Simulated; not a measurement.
**Data sheet: Co$_{2}$P (DFT)**

Co2P:
```yaml
crystal:
  lattice:
    - [5.41198, 0.00000, 0.00000]
    - [0.00000, 3.47033, 0.00000]
    - [0.00000, 0.00000, 6.52650]
  atoms:
    - { symbol: Co, position: [0.03255, 0.75000, 0.67005] }
    - { symbol: Co, position: [0.96745, 0.25000, 0.32995] }
    - { symbol: Co, position: [0.46745, 0.25000, 0.17005] }
    - { symbol: Co, position: [0.53255, 0.75000, 0.82995] }
    - { symbol: Co, position: [0.35445, 0.25000, 0.56481] }
    - { symbol: Co, position: [0.64555, 0.75000, 0.43519] }
    - { symbol: Co, position: [0.14555, 0.75000, 0.06481] }
    - { symbol: Co, position: [0.85445, 0.25000, 0.93519] }
    - { symbol: P, position: [0.75053, 0.25000, 0.62119] }
    - { symbol: P, position: [0.24947, 0.75000, 0.37881] }
    - { symbol: P, position: [0.74947, 0.75000, 0.12119] }
    - { symbol: P, position: [0.25053, 0.25000, 0.87881] }
```

Space group Pnma (No. 62); conventional cell a = 5.412 Å, b = 3.470 Å, c = 6.526 Å, α = β = γ = 90.00°.

Method: PBEsol in a plane-wave PAW code. The cell and atoms are relaxed at this level. Other levels are named where they apply.

**Cell and energy**

```json
{
 "volume_per_atom": "10.21 Å³",
 "density": "8.07 g/cm³",
 "Formation energy from the elements (no fitted shifts)": "-0.63 eV/atom"
}
```

**Electronic structure**

```json
{
 "electronic_character": "metallic (no gap)",
 "Density of states at the Fermi level": "0.99 states/eV per atom (mean over ±0.08 eV)"
}
```

**Magnetism**

```json
{
 "magnetic_order": "non-magnetic (starting moments vanished)"
}
```

**Mechanics**

```json
{
 "Bulk modulus (Birch–Murnaghan fit)": "252 GPa",
 "Pressure derivative B′": "4.4"
}
```

**Phonons**

```json
{
 "highest_zone_centre_frequency": "471 cm⁻¹",
 "zone_centre_stability": "no imaginary mode at Γ"
}
```

Measured values beside these (the calculation is for a static lattice, so differences also hold thermal and zero-point effects unless the basis says static lattice):

```tsv
quantity	measured	PBEsol	basis and source
ΔH_f (eV/atom)	-0.65	-0.63	room temperature; 298 K; as given in Amanda Wang, Ryan Kingsbury, Matthew McDermott et al., Scientific Reports (2021), doi:10.1038/s41598-021-94550-5
```

The first step of the workflow began from a Materials Project structure, measured or hypothetical; the Crystallography Open Database files this formula in space group No. 62, but the cells were not matched. Its standing as an ambient phase is unchecked. Symmetry was held in the PBEsol relaxation. The workflow began spin-polarised and lost its moments. As this level gives no gap, phonon frequencies hold no LO–TO term and depend on the k-mesh and smearing (Fermi–Dirac, 0.1 eV here). The references are the lowest solids computed at this level, not always the standard phases.

Potentials: the later of the program's two PAW sets.
